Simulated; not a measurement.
**H2S (singlet): trial inputs and their diagnosis at distance S1–H3 = 1.183 Å**

2 inputs are run for H2S (singlet) as typed; the log has to tell whether the result can be used and what must change.

Program: an electronic-structure code, Gaussian basis. Level of theory: the settings change from run to run. These are calculated values, not measurements.

14 further runs of the same task are left out: 9 that didn't finish, 5 set aside as unsound or not needed. Runs told in other sessions of the task aren't counted.

### Step 1. The system

The geometry derives from a PBE0/def2-TZVP stationary point (not a proven minimum). One bond is set to the value named and the two fragments are kept rigid.

3 atoms, charge 0, spin multiplicity 1.

Atoms are counted from 1 here; the program's logs count them from 0.

Bond lengths: S1–H2 1.341 Å, S1–H3 1.183 Å. Angles: H2–S1–H3 92.3°.

### Step 2. Input 1

in.yaml

```yaml
crystal:
  periodic: [false, false, false]
  atoms:
    - {symbol: S, position_ang: [0.000000, 0.927433, -0.913828]}
    - {symbol: H, position_ang: [0.000000, 0.877433, -0.963828]}
    - {symbol: H, position_ang: [0.000000, 0.767836, 0.856498]}
basis:
  gaussian: {orbitals: aug-cc-pVDZ}
magnetization: {spin_polarized: false}
hamiltonian: {pseudopotentials: {relativity: none}}
correlation: {method: mp2, electrons: all}
scf: {lower_state_search: off}
```

On the command line:

```
$ dft run in.yaml --threads 1 --pin off --events-out ev --progress --plain --max-ram 2393MiB
```

Standard output:

```text
Functional definition: HF
  name "HF"
  cite "Fock, Z. Phys. 61, 126 (1930) doi:10.1007/BF01340294"
  parent pbe
  exchange = exact_x
  correlation = 0
these checks for a lower state are left out or cut short: stability, starts, cluster_reference, orbital_swaps, neighbouring_geometries, increment
441 factors; integrals over basis functions are off by at most 1.2e-3 eV
mean field evaluation 1: about -8708.2123 eV, gradient 2.2e1 eV
mean field evaluation 2: about -8708.2125 eV, gradient 2.2e1 eV
mean field evaluation 4: about -8709.9295 eV, gradient 1.4e0 eV
mean field evaluation 8: about -8709.9473 eV, gradient 1.1e-4 eV
mean field -8709.94732511 eV, -320.0846603834 hartree, gradient 1.4e-6 eV, S^2 0.000000; 0 other end points of the search recorded, 0 dependent functions left out
reference -8709.94732511 eV, -320.0846603834 hartree; 9, 9 occupied and 36, 36 virtual orbitals, 441 factors
second order -4.66469994 eV of doubles, -0.00000000 eV of singles
Total energy: -8714.61202505 eV, -320.2560849443 hartree
Checks for a lower state left out: stability, starts, cluster_reference, orbital_swaps, neighbouring_geometries, increment
```

Wall time 0.21 s (1 thread of Arm Neoverse V1, shared host).

**Diagnosis.** The run converged, which proves nothing about the input. One atom lies on top of another. The shortest distance is 0.07 Å, against 1.18 Å in the geometry of step 1. Its energy belongs to another geometry. Cure: restore its position.

### Step 3. Input 2

in.yaml

```yaml
crystal:
  periodic: [false, false, false]
  atoms:
    - {symbol: S, position_ang: [0.000000, -0.051718, 0.003374]}
    - {symbol: H, position_ang: [0.000000, 0.877433, -0.963828]}
    - {symbol: H, position_ang: [0.000000, 0.767836, 0.856498]}
basis:
  gaussian: {orbitals: def2-TZVP}
magnetization: {spin_polarized: true, initial_magnetization: 6}
hamiltonian: {xc: {name: PBE}}
correlation: {method: ccsd, electrons: outside_noble_gas}
```

Same command.

Standard output:

```text
Functional definition: PBE
  name "PBE"
  cite "Perdew, Burke & Ernzerhof, Phys. Rev. Lett. 77, 3865 (1996) doi:10.1103/PhysRevLett.77.3865"
  parent pbe
  parameter kappa = 0.804
  parameter beta = 0.06672455060314922
  exchange = pbe_x(kappa = kappa, mu = beta*pi^2/3)
  correlation = pbe_c(beta = beta)
317 factors; integrals over basis functions are off by at most 1.0e-3 eV
mean field evaluation 1: about -10833.8316 eV, gradient 1.2e1 eV
mean field evaluation 2: about -10833.8085 eV, gradient 1.2e1 eV
mean field evaluation 4: about -10834.6867 eV, gradient 1.7e0 eV
mean field evaluation 8: about -10834.7063 eV, gradient 5.2e-2 eV
mean field evaluation 16: about -10834.7063 eV, gradient 2.1e-5 eV
mean field evaluation 32: about -10834.3446 eV, gradient 1.4e0 eV
mean field evaluation 64: about -10834.7063 eV, gradient 2.9e-6 eV
a density is far from that of the atoms, so the factors are made again for it
347 factors; integrals over basis functions are off by at most 9.0e-4 eV
mean field evaluation 96: about -10834.6687 eV, gradient 1.1e0 eV
mean field evaluation 128: about -10833.0816 eV, gradient 1.1e1 eV
mean field -10834.70603567 eV, -398.1681027834 hartree, gradient 3.3e-6 eV, S^2 12.000992; 7 other end points of the search recorded, 0 dependent functions left out
5 core orbitals not correlated: weight in the atoms' cores, before any rotation towards them, 1.000 or more for the frozen orbitals, at most 0.000 for the correlated occupied ones
reference -10821.84700019 eV, -397.6955419455 hartree; 7, 1 occupied and 37, 43 virtual orbitals, 347 factors
second order -3.16387755 eV of doubles, -0.16372500 eV of singles
cycle   1  -3.70466806 eV  change   -3.8e-1 eV  update   4.4e-2
cycle   2  -3.82146071 eV  change   -1.2e-1 eV  update   1.6e-2
cycle   3  -3.82786372 eV  change   -6.4e-3 eV  update   6.8e-3
cycle   4  -3.82728520 eV  change    5.8e-4 eV  update   4.2e-3
cycle   5  -3.82778952 eV  change   -5.0e-4 eV  update   2.7e-3
cycle   6  -3.82825033 eV  change   -4.6e-4 eV  update   1.6e-3
cycle   7  -3.82837767 eV  change   -1.3e-4 eV  update   8.3e-4
cycle   8  -3.82828330 eV  change    9.4e-5 eV  update   3.5e-4
cycle   9  -3.82839748 eV  change   -1.1e-4 eV  update   1.5e-4
cycle  10  -3.82840989 eV  change   -1.2e-5 eV  update   5.1e-5
cycle  11  -3.82840653 eV  change    3.4e-6 eV  update   2.4e-5
cycle  12  -3.82840816 eV  change   -1.6e-6 eV  update   1.4e-5
cycle  13  -3.82841881 eV  change   -1.1e-5 eV  update   1.0e-5
cycle  14  -3.82841998 eV  change   -1.2e-6 eV  update   5.7e-6
Total energy: -10825.67542017 eV, -397.8362337848 hartree
```

Run time: 4.3 s. Hardware: 1 thread of Arm Neoverse V1, shared host.

**Diagnosis.** The run converged, which proves nothing about the input. Far too many unpaired electrons are asked for. Its energy belongs to the state of multiplicity 7, not to the singlet that was meant. To mend it, set initial_magnetization to that of the wanted state.

### Step 4. Summary

```tsv
input	level	ended	cause	time
1	MP2 on RHF/aug-cc-pVDZ	converged	one atom lies on top of another	0.21 s
2	CCSD/def2-TZVP	converged	far too many unpaired electrons are asked for	4.3 s
```

2 converged. The input that converges on a wrong geometry or spin is the dangerous one: no error points at it, so geometry and ⟨S²⟩ have to be checked.
